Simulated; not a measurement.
Results of PBE-D4 (plane waves, PAW) for tetradymite Bi2Se3.

Numerical settings: plane-wave cutoff 520 eV, 10×10×10 k mesh, Fermi–Dirac smearing 0.01 eV, scalar-relativistic PAW data made under PBE.

The cell is scaled about its equilibrium volume:

Shape and atoms are relaxed at each volume.

```csv
V (Å³/atom),P (GPa),direct gap at Γ (eV),c (Å),a (Å)
27.042,1.86,0.066,27.833,4.102
27.605,0.84,0.107,28.116,4.124
28.169,0.00,0.157,28.426,4.143
28.732,-0.67,0.221,28.784,4.158
29.295,-1.16,0.299,29.189,4.169
```

The gap at Γ does not follow one straight line over these volumes.

Measured, for comparison: band gap 0.3 eV (temperature not stated, not corrected to a static lattice; as tabulated in Park and Ryu (2016), arXiv:1610.06451).

Spin–orbit coupling is not included. In Bi2Se3 it inverts the bands at Γ, so neither these gaps nor their trend with volume can be set against the measured gap.

The program is a first-principles code.
